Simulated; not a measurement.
In DFT-PBE with PAW potentials, CaS in the rock salt structure (Fm-3m) relaxes to a = 5.712 Å. Ca has 6 nearest neighbours from 2.86 Å (octahedral); S has 6 nearest neighbours from 2.86 Å (octahedral). Its formation energy from the elements is -2.17 eV/atom, with no fitted shifts.

It is gapped at this level: 2.38 eV (indirect). The valence maximum lies at Γ and the conduction minimum at X (3 equivalent valleys). HSE06 on the same cell gives 3.43 eV. Electrons at the band edge weigh 0.31, 0.31, 1.4 mₑ (principal values).

An equation-of-state fit gives a bulk modulus of 57.0 GPa. The relaxed-ion elastic constants in GPa are C11 = 123, C12 = 23.9, C44 = 33.6. The elastic constants imply a Debye temperature near 451 K. Perturbation theory gives ε∞ = 4.99. Letting the ions move raises it to ε0 = 12.2. Born charges are Ca +2.37, S -2.37 e. The phonon dispersion is stable (no imaginary branch). Without the LO–TO term the highest mode at Γ lies at 215 cm^-1. Bader charges are Ca +1.47, S -1.47 e.

Measured, for comparison: gap (eV) 4.43 [temperature not stated; as given in David Waroquiers, Aurélien Lherbier, Anna Miglio et al., Physical Review B (2013), arXiv:1302.6756] against 2.38; HSE06 3.43; a (Å) 5.689 [room temperature; as given in M J Lucero, T M Henderson, G E Scuseria, Journal of Physics Condensed Matter (2012), arXiv:1111.4515] against 5.712; B₀ (GPa) 64.0 [temperature not stated; as given in S. C. Rakesh Roshan, N. Yedukondalu, Rajmohan Muthaiah et al., ACS Applied Energy Materials (2021), arXiv:2110.13857] against 57.0. The calculation is for a static lattice.

Symmetry was held in the PBE relaxation. The references are the lowest solids computed at this level, not always the standard phases.

Potentials: the later of the program's two PAW sets.
